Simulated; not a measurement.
**AlMgH (singlet): correlated methods under varied settings at distance Al1–Mg2 = 3.462 Å**

Aim: run AlMgH (singlet) at one geometry under a spread of methods and options, and see what each costs and gives.

Method: the settings change from run to run; program: unnamed code, Gaussian basis.

15 further runs of the same task are left out: 1 for a mislabelled method, 8 that didn't finish, 6 set aside as unsound or not needed.

## 1. The system

The geometry derives from a PBE0/def2-TZVP stationary point (not a proven minimum). One bond is set to the value named and the two fragments are kept rigid.

3 atoms, charge 0, spin multiplicity 1.

Atoms are counted from 1 here; the program's logs count them from 0.

Bond lengths: Al1–H3 1.697 Å.

## 2. CCSD on RHF/6-31G

in.yaml reads:

```yaml
crystal:
  periodic: [false, false, false]
  atoms:
    - {symbol: Al, position_ang: [0.000000, -0.061487, 1.622006]}
    - {symbol: Mg, position_ang: [0.000000, 0.006480, -1.839327]}
    - {symbol: H, position_ang: [0.000000, 1.489678, 0.933228]}
basis:
  gaussian: {orbitals: 6-31G}
magnetization: {spin_polarized: false}
hamiltonian: {pseudopotentials: {relativity: scalar}}
correlation: {method: ccsd, electrons: all}
scf: {lower_state_search: full}
```

On the command line:

```sh
> dft run in.yaml --threads 1 --pin off --events-out ev --progress --plain --max-ram 2393MiB
```

Standard output:

```text
Functional definition: HF
  name "HF"
  cite "Fock, Z. Phys. 61, 126 (1930) doi:10.1007/BF01340294"
  parent pbe
  exchange = exact_x
  correlation = 0
302 factors; integrals over basis functions are off by at most 1.6e-4 eV
mean field evaluation 1: about -12046.1851 eV, gradient 5.2e0 eV
mean field evaluation 2: about -12046.1865 eV, gradient 5.2e0 eV
mean field evaluation 4: about -12046.4004 eV, gradient 3.3e-1 eV
mean field evaluation 8: about -12046.4017 eV, gradient 1.3e-4 eV
mean field evaluation 16: about -12032.5048 eV, gradient 1.7e1 eV
mean field evaluation 32: about -12039.8643 eV, gradient 1.6e0 eV
mean field evaluation 64: about -12046.3513 eV, gradient 2.0e0 eV
mean field -12046.40166926 eV, -442.6970960011 hartree, gradient 1.3e-6 eV, S^2 0.000000; 4 other end points of the search recorded, 0 dependent functions left out; unrestricted orbitals would lower it
determinant -12046.40166926 eV, -442.6970960011 hartree, with singles and doubles -12048.75397788 eV, -442.7835417482 hartree
determinant -12040.11715232 eV, -442.4661442633 hartree, with singles and doubles -12042.56759512 eV, -442.5561963751 hartree
reference -12046.40166926 eV, -442.6970960011 hartree; 13, 13 occupied and 15, 15 virtual orbitals, 302 factors
second order -1.54939977 eV of doubles, -0.00000000 eV of singles
cycle   1  -2.35199831 eV  change    3.1e-4 eV  update   4.9e-4
cycle   2  -2.35171301 eV  change    2.9e-4 eV  update   3.5e-4
cycle   3  -2.35173266 eV  change   -2.0e-5 eV  update   1.0e-4
cycle   4  -2.35182330 eV  change   -9.1e-5 eV  update   4.6e-5
cycle   5  -2.35184769 eV  change   -2.4e-5 eV  update   1.2e-5
Total energy: -12048.75351695 eV, -442.7835248095 hartree
Relativity: scalar
```

Wall time 0.63 s (1 thread of Intel Xeon Platinum 8488C, shared host).

From the report: correlation -2.3518 eV; T1 0.007; largest double amplitude 0.11.

## 3. CASCI(10,7)/STO-3G

in.yaml reads:

```yaml
crystal:
  periodic: [false, false, false]
  atoms:
    - {symbol: Al, position_ang: [0.000000, -0.061487, 1.622006]}
    - {symbol: Mg, position_ang: [0.000000, 0.006480, -1.839327]}
    - {symbol: H, position_ang: [0.000000, 1.489678, 0.933228]}
basis:
  gaussian: {orbitals: STO-3G, fitting: {mean_field: def2-universal-jkfit}}
correlation: {active_space: {window: {electrons: 10, orbitals: 7}, fixed_orbitals: true, states: [{multiplicity: 1, weights: [0.5, 0.5]}]}}
```

Same command.

Standard output:

```text
Functional definition: HF
  name "HF"
  cite "Fock, Z. Phys. 61, 126 (1930) doi:10.1007/BF01340294"
  parent pbe
  exchange = exact_x
  correlation = 0
258 factors; integrals over basis functions are off by at most 7.0e-3 eV
mean field evaluation 1: about -11877.1672 eV, gradient 1.1e1 eV
mean field evaluation 2: about -11877.8936 eV, gradient 1.5e0 eV
mean field evaluation 4: about -11877.9043 eV, gradient 5.0e-4 eV
mean field -11877.90431541 eV, -436.5049324587 hartree, gradient 6.2e-7 eV, S^2 0.000000; 0 other end points of the search recorded, 0 dependent functions left out
reference -11877.90431541 eV, -436.5049324587 hartree; 13, 13 occupied and 6, 6 virtual orbitals, 258 factors
state -11878.55352059 eV, -436.5287903090 hartree
state -11872.28316010 eV, -436.2983588112 hartree
Total energy: -11875.41834035 eV, -436.4135745601 hartree
```

Run time: 0.09 s. Hardware: 1 thread of Intel Xeon Platinum 8488C, shared host.

From the report: 221 determinants; active occupations (of the averaged states) 2.00, 2.00, 2.00, 1.97, 1.48, 0.52, 0.03.

## 4. NEVPT2(4,2)/6-31G*

in.yaml reads:

```yaml
crystal:
  periodic: [false, false, false]
  atoms:
    - {symbol: Al, position_ang: [0.000000, -0.061487, 1.622006]}
    - {symbol: Mg, position_ang: [0.000000, 0.006480, -1.839327]}
    - {symbol: H, position_ang: [0.000000, 1.489678, 0.933228]}
basis:
  gaussian: {orbitals: "6-31G*"}
correlation: {method: sc_nevpt2, electrons: outside_noble_gas, active_space: {window: {electrons: 4, orbitals: 2}}}
scf: {lower_state_search: light}
```

Launched as before.

Standard output (excerpt; [...] marks lines left out):

```text
Functional definition: HF
  name "HF"
  cite "Fock, Z. Phys. 61, 126 (1930) doi:10.1007/BF01340294"
  parent pbe
[...]
334 factors; integrals over basis functions are off by at most 6.9e-4 eV
[...]
mean field -12028.29942442 eV, -442.0318507731 hartree, gradient 1.2e-6 eV, S^2 0.000000; 6 other end points of the search recorded, 0 dependent functions left out; unrestricted orbitals would lower it
reference -12028.29942442 eV, -442.0318507731 hartree; 13, 13 occupied and 27, 27 virtual orbitals, 334 factors
state -12028.29942442 eV, -442.0318507731 hartree
state -12028.29942442 eV, -442.0318507731 hartree; corrected -12029.92316377 eV, -442.0915220939 hartree
WARN: 2 active orbitals are nearly empty or full. The corrections depend on them more than the energy does, and are more stable in an active space without them
Total energy: -12029.92316377 eV, -442.0915220939 hartree
```

Run time: 1.5 s. Hardware: 1 thread of Intel Xeon Platinum 8488C, shared host.

From the report: 1 determinant; active occupations 2.00, 2.00. The report marks this result as in doubt.

## 5. BCCD(T) on UHF/6-31G

in.yaml reads:

```yaml
crystal:
  periodic: [false, false, false]
  atoms:
    - {symbol: Al, position_ang: [0.000000, -0.061487, 1.622006]}
    - {symbol: Mg, position_ang: [0.000000, 0.006480, -1.839327]}
    - {symbol: H, position_ang: [0.000000, 1.489678, 0.933228]}
basis:
  gaussian: {orbitals: 6-31G}
magnetization: {spin_polarized: true, initial_magnetization: 0}
correlation: {method: bccd_t, electrons: outside_noble_gas}
scf: {omitted_lower_state_checks: [cluster_reference]}
output: {forces: true}
```

The command is unchanged.

Standard output (excerpt; [...] marks lines left out):

```text
Functional definition: HF
  name "HF"
  cite "Fock, Z. Phys. 61, 126 (1930) doi:10.1007/BF01340294"
  parent pbe
[...]
302 factors; integrals over basis functions are off by at most 1.6e-4 eV
[...]
mean field -12027.96594203 eV, -442.0195955213 hartree, gradient 2.8e-6 eV, S^2 0.078180; 9 other end points of the search recorded, 0 dependent functions left out
10 core orbitals not correlated: weight in the atoms' cores, before any rotation towards them, 1.000 or more for the frozen orbitals, at most 0.000 for the correlated occupied ones
reference -12027.96594203 eV, -442.0195955213 hartree; 3, 3 occupied and 15, 15 virtual orbitals, 302 factors
second order -1.33357941 eV of doubles, -0.00000000 eV of singles
cycle   1  -1.81509979 eV  change   -4.8e-1 eV  update   9.6e-2
[...]
cycle  24  -2.19355359 eV  change   -9.5e-9 eV  update   1.8e-8
perturbative correction -0.02226462 eV, -0.0008182095 hartree
[...]
Total energy: -12030.18176023 eV, -442.1010253383 hartree
Atom 0 at     0.000000    -0.061487     1.622006 Å, force     0.000000    -0.276322     0.166107 eV/Å
Atom 1 at     0.000000     0.006480    -1.839327 Å, force    -0.000000    -0.014541    -0.072581 eV/Å
Atom 2 at     0.000000     1.489678     0.933228 Å, force    -0.000000     0.290863    -0.093526 eV/Å
Dipole moment:     0.000000     0.062609    -0.078856 e Å
Checks for a lower state left out: cluster_reference
```

Wall time 1.2 s (1 thread of Intel Xeon Platinum 8488C, shared host).

From the report: ⟨S²⟩ of the determinant 0.078 (pure singlet: 0.00); correlation -2.2158 eV; largest double amplitude 0.11.

## 6. MP2 on RHF/def2-TZVP

in.yaml reads:

```yaml
crystal:
  periodic: [false, false, false]
  atoms:
    - {symbol: Al, position_ang: [0.000000, -0.061487, 1.622006]}
    - {symbol: Mg, position_ang: [0.000000, 0.006480, -1.839327]}
    - {symbol: H, position_ang: [0.000000, 1.489678, 0.933228]}
basis:
  gaussian: {orbitals: def2-TZVP}
magnetization: {spin_polarized: false}
hamiltonian: {pseudopotentials: {relativity: none}}
correlation: {method: mp2, electrons: outside_noble_gas}
output: {forces: true}
```

Launched as before.

Standard output (excerpt; [...] marks lines left out):

```text
Functional definition: HF
  name "HF"
  cite "Fock, Z. Phys. 61, 126 (1930) doi:10.1007/BF01340294"
  parent pbe
[...]
556 factors; integrals over basis functions are off by at most 1.0e-3 eV
[...]
mean field -12029.13541423 eV, -442.0625728321 hartree, gradient 2.1e-6 eV, S^2 0.000000; 0 other end points of the search recorded, 0 dependent functions left out; unrestricted orbitals would lower it
[...]
10 core orbitals not correlated: weight in the atoms' cores, before any rotation towards them, 1.000 or more for the frozen orbitals, at most 0.000 for the correlated occupied ones
reference -12029.13541423 eV, -442.0625728321 hartree; 3, 3 occupied and 62, 62 virtual orbitals, 556 factors
second order -2.34460587 eV of doubles, -0.00000000 eV of singles
[...]
Total energy: -12031.48002010 eV, -442.1487355085 hartree
Atom 0 at     0.000000    -0.061487     1.622006 Å, force     0.000000     0.338731    -0.329754 eV/Å
Atom 1 at     0.000000     0.006480    -1.839327 Å, force    -0.000000    -0.035611     0.120995 eV/Å
Atom 2 at     0.000000     1.489678     0.933228 Å, force    -0.000000    -0.303120     0.208759 eV/Å
Dipole moment:    -0.000000     0.051972    -0.205651 e Å
```

Run time: 0.97 s. Hardware: 1 thread of Intel Xeon Platinum 8488C, shared host.

## 7. MRCISD+Q(6,6)/6-31G

in.yaml reads:

```yaml
crystal:
  periodic: [false, false, false]
  atoms:
    - {symbol: Al, position_ang: [0.000000, -0.061487, 1.622006]}
    - {symbol: Mg, position_ang: [0.000000, 0.006480, -1.839327]}
    - {symbol: H, position_ang: [0.000000, 1.489678, 0.933228]}
basis:
  gaussian: {orbitals: 6-31G}
correlation: {method: fic_mrcisd_q, electrons: outside_noble_gas, active_space: {window: {electrons: 6, orbitals: 6}}}
accuracy: high
```

Same command.

Standard output (excerpt; [...] marks lines left out):

```text
Functional definition: HF
  name "HF"
  cite "Fock, Z. Phys. 61, 126 (1930) doi:10.1007/BF01340294"
  parent pbe
[...]
595 factors; integrals over basis functions are off by at most 3.3e-9 eV
[...]
mean field -12027.96431079 eV, -442.0195355746 hartree, gradient 2.5e-8 eV, S^2 0.000000; 4 other end points of the search recorded, 0 dependent functions left out; unrestricted orbitals would lower it
reference -12027.96431079 eV, -442.0195355746 hartree; 13, 13 occupied and 15, 15 virtual orbitals, 595 factors
state -12029.00251690 eV, -442.0576889452 hartree
contracted CI cycle   1: correlation 0.00000000 eV, 0.0000000000 hartree, residual 4.50e0 eV
contracted CI cycle   2: correlation -1.00371539 eV, -0.0368858602 hartree, residual 1.86e0 eV
contracted CI cycle   3: correlation -1.12855276 eV, -0.0414735490 hartree, residual 7.38e-1 eV
[...]
contracted CI cycle   7: correlation -1.14543845 eV, -0.0420940865 hartree, residual 9.62e-3 eV
contracted CI cycle   8: correlation -1.14544124 eV, -0.0420941891 hartree, residual 3.44e-3 eV
contracted CI cycle   9: correlation -1.14544162 eV, -0.0420942031 hartree, residual 1.36e-3 eV
contracted CI cycle  10: correlation -1.14544168 eV, -0.0420942053 hartree, residual 5.17e-4 eV
contracted CI cycle  11: correlation -1.14544169 eV, -0.0420942056 hartree, residual 1.83e-4 eV
contracted CI cycle  12: correlation -1.14544169 eV, -0.0420942057 hartree, residual 6.37e-5 eV
contracted CI cycle  13: correlation -1.14544169 eV, -0.0420942057 hartree, residual 2.13e-5 eV
contracted CI cycle  14: correlation -1.14544169 eV, -0.0420942057 hartree, residual 7.11e-6 eV
contracted CI cycle  15: correlation -1.14544169 eV, -0.0420942057 hartree, residual 2.43e-6 eV
state -12029.00251690 eV, -442.0576889452 hartree; corrected -12030.24601370 eV, -442.1033866097 hartree
Total energy: -12030.24601370 eV, -442.1033866097 hartree
```

Wall time 2.2 s (1 thread of Intel Xeon Platinum 8488C, shared host).

From the report: 200 determinants; active occupations 2.00, 1.97, 1.91, 0.05, 0.04, 0.03.

## 8. CCSD/pcseg-2

in.yaml reads:

```yaml
crystal:
  periodic: [false, false, false]
  atoms:
    - {symbol: Al, position_ang: [0.000000, -0.061487, 1.622006]}
    - {symbol: Mg, position_ang: [0.000000, 0.006480, -1.839327]}
    - {symbol: H, position_ang: [0.000000, 1.489678, 0.933228]}
basis:
  gaussian: {orbitals: pcseg-2}
magnetization: {spin_polarized: false}
hamiltonian: {xc: {name: r2SCAN}}
correlation: {method: ccsd, electrons: valence}
```

Launched as before.

Standard output (excerpt; [...] marks lines left out):

```text
Functional definition: r2SCAN
  name "r2SCAN"
  cite "Furness, Kaplan, Ning, Perdew & Sun, J. Phys. Chem. Lett. 11, 8208 (2020) doi:10.1021/acs.jpclett.0c02405"
  cite "Furness, Kaplan, Ning, Perdew & Sun, J. Phys. Chem. Lett. 11, 9248 (2020) doi:10.1021/acs.jpclett.0c03077"
  parent r2scan
[...]
465 factors; integrals over basis functions are off by at most 8.0e-4 eV
[...]
mean field -12054.43669914 eV, -442.9923779028 hartree, gradient 9.7e-6 eV, S^2 0.000000; 0 other end points of the search recorded, 0 dependent functions left out
6 core orbitals not correlated, not the lowest: weight in the atoms' cores, before any rotation towards them, 1.000 or more for the frozen orbitals, at most 0.000 for the correlated occupied ones
reference -12028.65711382 eV, -442.0449956162 hartree; 7, 7 occupied and 54, 54 virtual orbitals, 465 factors
second order -2.88370788 eV of doubles, -0.15895138 eV of singles
cycle   1  -3.45710194 eV  change   -4.2e-1 eV  update   8.6e-2
[...]
cycle  11  -3.76687742 eV  change   -2.6e-6 eV  update   7.1e-6
Total energy: -12032.42399124 eV, -442.1834258082 hartree
```

Run time: 2.5 s. Hardware: 1 thread of Intel Xeon Platinum 8488C, shared host.

From the report: correlation -3.7669 eV; T1 0.023; largest double amplitude 0.11. The orbitals are Kohn-Sham ones, so correlation energy and T1 don't compare with those on Hartree-Fock orbitals.

## 9. CCSDT(Q)/B on UHF/cc-pVDZ

in.yaml reads:

```yaml
crystal:
  periodic: [false, false, false]
  atoms:
    - {symbol: Al, position_ang: [0.000000, -0.061487, 1.622006]}
    - {symbol: Mg, position_ang: [0.000000, 0.006480, -1.839327]}
    - {symbol: H, position_ang: [0.000000, 1.489678, 0.933228]}
basis:
  gaussian: {orbitals: cc-pVDZ}
magnetization: {spin_polarized: true, initial_magnetization: 0}
correlation: {method: ccsdt_q_b, electrons: outside_noble_gas}
```

Same command.

Standard output (excerpt; [...] marks lines left out):

```text
Functional definition: HF
  name "HF"
  cite "Fock, Z. Phys. 61, 126 (1930) doi:10.1007/BF01340294"
  parent pbe
[...]
762 factors; integrals over basis functions are off by at most 2.0e-7 eV
[...]
mean field -12029.08991381 eV, -442.0609007225 hartree, gradient 2.5e-6 eV, S^2 0.185657; 15 other end points of the search recorded, 0 dependent functions left out
determinant -12029.08991381 eV, -442.0609007225 hartree, with singles and doubles -12032.06829203 eV, -442.1703541033 hartree
determinant -12027.15661279 eV, -441.9898532205 hartree, with singles and doubles -12029.87606040 eV, -442.0897910768 hartree
determinant -12027.10496834 eV, -441.9879553220 hartree, with singles and doubles -12029.68962707 eV, -442.0829397783 hartree
determinant -12026.51424774 eV, -441.9662467403 hartree, with singles and doubles -12029.22825995 eV, -442.0659848495 hartree
determinant -12026.46607003 eV, -441.9644762421 hartree, with singles and doubles -12029.49188381 eV, -442.0756728477 hartree
determinant -12029.08099336 eV, -442.0605729019 hartree, with singles and doubles -12032.07391970 eV, -442.1705609162 hartree
determinant -12029.08991381 eV, -442.0609007225 hartree, with singles and doubles -12032.06988141 eV, -442.1704125120 hartree
determinant -12029.08099336 eV, -442.0605729019 hartree, with singles and doubles -12032.07356284 eV, -442.1705478018 hartree
10 core orbitals not correlated: weight in the atoms' cores, before any rotation towards them, 1.000 or more for the frozen orbitals, at most 0.000 for the correlated occupied ones
reference -12029.08099336 eV, -442.0605729019 hartree; 3, 3 occupied and 28, 28 virtual orbitals, 762 factors
second order -2.13400839 eV of doubles, -0.00000000 eV of singles
cycle   1  -2.68107390 eV  change   -5.5e-1 eV  update   9.2e-2
[...]
cycle  16  -3.07292100 eV  change    5.4e-7 eV  update   5.2e-7
perturbative correction -0.00294354 eV, -0.0001081730 hartree
Total energy: -12032.15685789 eV, -442.1736088385 hartree
```

Run time: 12 s. Hardware: 1 thread of Intel Xeon Platinum 8488C, shared host.

From the report: ⟨S²⟩ of the determinant 0.000 (pure singlet: 0.00); correlation -3.0759 eV; T1 0.014; largest double amplitude 0.12.

## 10. All runs side by side

Where basis and cores are those of an earlier FCI/6-31G run (-12030.1930 eV), and the state is the same kind, the miss against it is given. † marks a result that the program doubts.

| level | correlated | functions | energy (eV) | from FCI (meV) | time |
| --- | --- | --- | --- | --- | --- |
| CCSD on RHF/6-31G (relativity set) | all | 28 | -12048.7535 |  | 0.63 s |
| CASCI(10,7)/STO-3G (mean of several states) |  | 19 | -11875.4183 |  | 0.09 s |
| NEVPT2(4,2)/6-31G* † | outside noble gas | 40 | -12029.9232 |  | 1.5 s |
| BCCD(T) on UHF/6-31G | outside noble gas | 28 | -12030.1818 | 11.3 | 1.2 s |
| MP2 on RHF/def2-TZVP | outside noble gas | 75 | -12031.4800 |  | 0.97 s |
| MRCISD+Q(6,6)/6-31G | outside noble gas | 28 | -12030.2460 | -53.0 | 2.2 s |
| CCSD/pcseg-2 (on r2SCAN orbitals) | valence | 67 | -12032.4240 |  | 2.5 s |
| CCSDT(Q)/B on UHF/cc-pVDZ | outside noble gas | 41 | -12032.1569 |  | 12 s |

## 11. Outcome

```
quantity                                                value
    runs                                                    8
quickest  CASCI(10,7)/STO-3G (mean of several states), 0.09 s
 slowest                      CCSDT(Q)/B on UHF/cc-pVDZ, 12 s
```

In words: Total energies in different bases, with other cores or another treatment of relativity can't be set against each other. CCSDT(Q)/B on UHF/cc-pVDZ took 128 times as long as CASCI(10,7)/STO-3G (mean of several states); the jobs differ in more than the method. Among the correlated runs with a miss given, it spans -53 to +11 meV.
